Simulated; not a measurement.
According to LDA in a plane-wave PAW code, V in the bcc (W type) structure (Im-3m) relaxes to a = 2.926 Å.

Electronic character: metallic (no gap). The magnetic state found is non-magnetic (starting moments vanished).

The bulk modulus is 2100 kbar. The relaxed-ion elastic constants in GPa are C11 = 314, C12 = 158, C44 = 11.3. The elastic constants imply a Debye temperature near 295 K.

Measured, for comparison: a (Å) 3.021 [static lattice; 0 K; as given in Daniel Mejia-Rodriguez, S. B. Trickey, Physical review. B. (2018), arXiv:1807.09216] against 2.926; B₀ (GPa) 161 [static lattice; 0 K; as given in H. Levämäki, M. P. J. Punkkinen, K. Kokko et al., Physical Review B (2014), arXiv:1402.3671] against 210; C11 (GPa) 232 [0 K or low temperature; 0 K; as given in Rui Wang, Xiaoxiao Ma, Linfeng Zhang et al., Physical Review Materials (2022), arXiv:2209.12322] against 314. The calculation is for a static lattice.

Symmetry was held in the LDA relaxation. The workflow began spin-polarised and lost its moments. As this level gives no gap, shear constants depend on the k-mesh and smearing (Fermi–Dirac, 0.1 eV here). On the denser mesh and wider smearing of the elastic run this cell carries a stress of 0.4 GPa.

Potentials: the later of the program's two PAW sets.
